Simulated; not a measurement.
Problem. LaAlO3 (cubic perovskite, Pm-3m) is relaxed with DFT-HSE06 with PAW potentials. What lattice parameters of the conventional cell result?

Solution. a = 3.776 Å.

Problem. Is it a metal or does it have a gap at this level?

Solution. A gap of 4.88 eV, indirect.

Measured, for comparison: a (Å) 3.810 [high temperature; as given in Fedwa El-Mellouhi, Edward N. Brothers, Melissa J. Lucero et al., Physical Review B (2013), arXiv:1211.6371] against 3.776. The calculation is for a static lattice.

This is a known high-temperature phase of the composition, computed here at zero pressure and temperature. The HSE06 relaxation kept the symmetry of its start; whether a distortion lowers the energy is not shown. The hybrid was solved on a coarse mesh, the path and, where they were found, the r²SCAN edge points; its band edges are the extreme levels among these. Spin–orbit coupling is left out wherever it is not named.

Potentials: the later of the program's two PAW sets.
